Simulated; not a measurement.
**AlH₂− (singlet): inputs that go wrong at distance Al1–H2 = 1.536 Å**

2 inputs are run for AlH₂− (singlet) as typed; the log has to tell whether the result can be used and what must change.

Method: the settings change from run to run; program: unnamed code, Gaussian basis.

17 further runs of the same task are left out: 13 that didn't finish, 4 set aside as unsound or not needed.

## 1. The geometry

The geometry derives from a PBE0/def2-TZVPD stationary point (not a proven minimum). One bond is set to the value named and the two fragments are kept rigid.

3 atoms, charge -1, spin multiplicity 1.

Atoms are counted from 1 here; the program's logs count them from 0.

Bond lengths: Al1–H2 1.536 Å, Al1–H3 1.697 Å. Angles: H2–Al1–H3 93.2°.

## 2. Attempt 1

in.yaml reads:

```yaml
crystal:
  periodic: [false, false, false]
  atoms:
    - {symbol: Al, position_ang: [0.000000, -0.145900, -0.007674]}
    - {symbol: H, position_ang: [0.000000, 1.848393, -2.116647]}
    - {symbol: H, position_ang: [0.000000, 2.057190, 2.322099]}
basis:
  gaussian: {orbitals: 6-31G}
total_charge: -1
correlation: {active_space: {ras: {orbitals: [8, 0, 9], electrons: 16, max_holes: 2, max_particles: 2}, fixed_orbitals: true}}
accuracy: high
output: {forces: true}
```

Run with:

```
dft run in.yaml --threads 1 --pin off --events-out ev --progress --plain --max-ram 2393MiB
```

Standard output:

```text
Functional definition: HF
  name "HF"
  cite "Fock, Z. Phys. 61, 126 (1930) doi:10.1007/BF01340294"
  parent pbe
  exchange = exact_x
  correlation = 0
342 factors; integrals over basis functions are off by at most 2.9e-9 eV
mean field evaluation 1: about -6606.6084 eV, gradient 1.2e1 eV
mean field evaluation 2: about -6606.6093 eV, gradient 1.2e1 eV
mean field evaluation 4: about -6608.3260 eV, gradient 6.4e-1 eV
mean field evaluation 8: about -6608.3289 eV, gradient 6.3e-4 eV
mean field evaluation 16: about -6602.1913 eV, gradient 7.5e-1 eV
mean field evaluation 32: about -6607.5249 eV, gradient 7.2e0 eV
mean field -6608.32887699 eV, -242.8516069433 hartree, gradient 9.7e-8 eV, S^2 0.000000; 3 other end points of the search recorded, 0 dependent functions left out
reference -6608.32887699 eV, -242.8516069433 hartree; 8, 8 occupied and 9, 9 virtual orbitals, 342 factors
state -6610.63870701 eV, -242.9364916308 hartree
the calculation of the forces begins
Total energy: -6610.63870701 eV, -242.9364916308 hartree
Atom 0 at     0.000000    -0.145900    -0.007674 Å, force     0.000000     1.660647    -0.133933 eV/Å
Atom 1 at     0.000000     1.848393    -2.116647 Å, force    -0.000000    -0.896799     0.878041 eV/Å
Atom 2 at     0.000000     2.057190     2.322099 Å, force    -0.000000    -0.763848    -0.744108 eV/Å
Dipole moment:    -0.000000    -1.189321    -0.122303 e Å
```

Wall time 0.57 s (1 thread of Arm Neoverse V1, shared host).

What is wrong: The run converged, which proves nothing about the input. The coordinates are scaled by the bohr-ångström factor. The shortest distance is 2.90 Å, against 1.54 Å in the geometry of step 1. Its energy belongs to another geometry. Cure: restore the coordinates in ångström.

## 3. Attempt 2

in.yaml reads:

```yaml
crystal:
  periodic: [false, false, false]
  atoms:
    - {symbol: Al, position_ang: [0.000000, -0.077208, -0.004061]}
    - {symbol: H, position_ang: [0.000000, 0.978141, -1.120097]}
    - {symbol: H, position_ang: [0.000000, 1.088633, 1.228819]}
basis:
  gaussian: {orbitals: aug-cc-pVTZ}
total_charge: -1
magnetization: {spin_polarized: false}
correlation: {method: ccsdtq, electrons: all}
scf: {lower_state_search: off}
```

Same command.

Standard output:

```text
Functional definition: HF
  name "HF"
  cite "Fock, Z. Phys. 61, 126 (1930) doi:10.1007/BF01340294"
  parent pbe
  exchange = exact_x
  correlation = 0
these checks for a lower state are left out or cut short: stability, starts, cluster_reference, orbital_swaps, neighbouring_geometries, increment
1114 factors; integrals over basis functions are off by at most 1.4e-7 eV
mean field evaluation 1: about -6612.6658 eV, gradient 8.5e0 eV
mean field evaluation 2: about -6612.6678 eV, gradient 8.5e0 eV
mean field evaluation 4: about -6613.2349 eV, gradient 9.4e-1 eV
mean field evaluation 8: about -6613.2481 eV, gradient 6.0e-3 eV
mean field -6613.24805648 eV, -243.0323834551 hartree, gradient 2.2e-6 eV, S^2 0.000000; 0 other end points of the search recorded, 0 dependent functions left out
reference -6613.24805648 eV, -243.0323834551 hartree; 8, 8 occupied and 88, 88 virtual orbitals, 1114 factors
Error: with its amplitudes the run needs 330.07 GiB of memory by its plan, which may be too low or too high, and 2.33 GiB are given
refused for memory
```

Wall time 0.87 s (1 thread of Arm Neoverse V1, shared host).

**Diagnosis.** The run was refused for memory. The method is too large for the memory allowed. To mend it, freeze cores, shrink the basis or take a lower level.

## 4. How the runs ended

```tsv
attempt	level	ended	cause	time
1	CISD/6-31G	converged	the coordinates are scaled by the bohr-ångström factor	0.57 s
2	CCSDTQ on RHF/aug-cc-pVTZ	out of memory	the method is too large for the memory allowed	0.87 s
```

1 converged, 1 out of memory. The input that converges on a wrong geometry or spin is the dangerous one: no error points at it, so geometry and ⟨S²⟩ have to be checked.
